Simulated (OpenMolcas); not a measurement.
**SCAN/ANO-S-VDZP run of CO (carbon monoxide)**

Aim: the vertical electron affinity of CO (carbon monoxide) at SCAN/ANO-S-VDZP, from 2 runs. 

Program for the calculation: OpenMolcas 26.06.

**What was measured.**

NIST CCCBDB quotes, for the gas: dipole moment 0.11 D.

The results are compared with them further down.

**1. Starting point**

CO: 2 atoms, total charge 0, spin state singlet. As SMILES, `[C-]#[O+]`. The shape is that of a PBE0-D4/def2-TZVP optimisation.

Bond lengths: C1–O2 1.123 Å.

**2. Energy and gradient at SCAN/ANO-S-VDZP**

Input file job.input:

```
* CO Kohn-Sham DFT

&GATEWAY
  Coord
  2
  bohr
  C      0.90687957    -0.29309652     0.46714030
  O     -0.90687957     0.29309652    -0.46714030
  Basis=ANO-S-VDZP
  Group=NoSym

&SEWARD

&SCF
  KSDFT=2
  1.0 MGGA_X_SCAN
  1.0 MGGA_C_SCAN
  PrOrbitals=0

&ALASKA
```

The run is started by

```bash
export MOLCAS_MEM=1860
pymolcas job.input > job.log
```

The program printed:

```text
--- Start Module: gateway ---
[...]
--- Stop Module: gateway /rc=_RC_ALL_IS_WELL_ ---
[...]
      Basis functions           28
[...]
--- Start Module: scf ---
[...]
       Convergence after  12 Iterations
[...]
::    Total KS-DFT energy                            -113.2902136543
[...]
      Total spin, S                                     0.0000000000
[...]
      Total electronic charge=   14.000000
      Total            charge=   -0.000000
[...]
      Dipole Moment (debye):
      Origin of the operator (angstrom)=   -0.0685    0.0221   -0.0353
                   X= -1.5040E-01               Y=  4.8608E-02               Z= -7.7473E-02           Total=  1.7603E-01
      Quadrupole Moment (debye*angstrom):
[...]
--- Stop Module: scf /rc=_RC_ALL_IS_WELL_ ---
[...]
--- Start Module: alaska ---
[...]
 *              Molecular gradients               *
 **************************************************
  Irreducible representation: a
 ------------------------------------------------------------------------------------------
                              X                       Y                       Z
 ------------------------------------------------------------------------------------------
  C1               -3.71442215278872E-02    1.20047274501771E-02   -1.91332602055025E-02
  O2                3.71442215278908E-02   -1.20047274501736E-02    1.91332602055025E-02
 ------------------------------------------------------------------------------------------
--- Stop Module: alaska /rc=_RC_ALL_IS_WELL_ ---
[...]
```

Run time: 2.9 s. Hardware: 1 thread of Arm Neoverse V2, shared host; peak memory 0.37 GiB.

**3. The doublet anion at the same level**

Input file job.input:

```
&GATEWAY
  COORD
  2
  bohr
  C      0.90687957    -0.29309652     0.46714030
  O     -0.90687957     0.29309652    -0.46714030
  BASIS = ANO-S-VDZP
  GROUP = NoSym

&SEWARD

&SCF
  UHF
  CHARGE = -1
  SPIN = 2
  KSDFT = 2
  1.0 MGGA_X_SCAN
  1.0 MGGA_C_SCAN
  PRORBITALS = 0

&ALASKA
```

The run is started by

```bash
export MOLCAS_MEM=1860
pymolcas job.input > job.log
```

The program printed:

```text
--- Start Module: gateway ---
[...]
--- Stop Module: gateway /rc=_RC_ALL_IS_WELL_ ---
[...]
      Basis functions           28
[...]
--- Start Module: scf ---
[...]
       Convergence after  29 Iterations
[...]
::    Total KS-DFT energy                            -113.2216984520
[...]
      Total spin, S                                     0.5012666320
[...]
      Total electronic charge=   15.000000
      Total            charge=   -1.000000
[...]
      Dipole Moment (debye):
      Origin of the operator (angstrom)=   -0.0685    0.0221   -0.0353
                   X= -2.5078E+00               Y=  8.1051E-01               Z= -1.2918E+00           Total=  2.9351E+00
      Center of Charge (angstrom)
[...]
--- Stop Module: scf /rc=_RC_ALL_IS_WELL_ ---
[...]
--- Start Module: alaska ---
[...]
 *              Molecular gradients               *
 **************************************************
  Irreducible representation: a
 ------------------------------------------------------------------------------------------
                              X                       Y                       Z
 ------------------------------------------------------------------------------------------
  C1               -2.99797322141750E-01    9.68921946549854E-02   -1.54427793543272E-01
  O2                2.99797322141753E-01   -9.68921946549863E-02    1.54427793543270E-01
 ------------------------------------------------------------------------------------------
--- Stop Module: alaska /rc=_RC_ALL_IS_WELL_ ---
[...]
```

Run time: 5.4 s. Hardware: 1 thread of Arm Neoverse V2, shared host; peak memory 0.37 GiB.

**4. What came out**

At SCAN/ANO-S-VDZP:

| quantity | value |
| --- | --- |
| singlet CO: total energy | -113.29021 Eh |
| singlet CO: dipole moment | 0.18 D |
| singlet CO: HOMO energy | -9.55 eV |
| singlet CO: LUMO energy | -1.68 eV |
| singlet CO: HOMO–LUMO gap | 7.86 eV |
| singlet CO: largest force on an atom | 2.235 eV/Å |
| doublet anion: total energy | -113.22170 Eh |
| doublet anion: HOMO energy (highest over α and β) | 5.27 eV |
| doublet anion: LUMO energy (lowest over α and β) | 5.98 eV |
| doublet anion: ⟨S²⟩ | 0.753 |
| vertical electron affinity (to the doublet anion) | -1.864 eV |

This program's gradients are faulty for this kind of reference, so any forces in the log (doublet anion) can't be trusted; the energy can. The anion lies 1.86 eV (180 kJ/mol) above the neutral: the electron isn't bound at this level, and such a value depends on the basis. Without diffuse functions anions come out too high. The largest force (singlet CO) is 2.24 eV/Å: the shape isn't a stationary point for this species at this level. At SCAN/ANO-S-VDZP: Experiment gives 0.11 D for the dipole moment (NIST CCCBDB), so the computed value is 0.07 D (60 %) too high. The HOMO (doublet anion) lies at positive energy, 5.27 eV, as semi-local functionals often give for anions; only total energies tell whether the electron is bound.
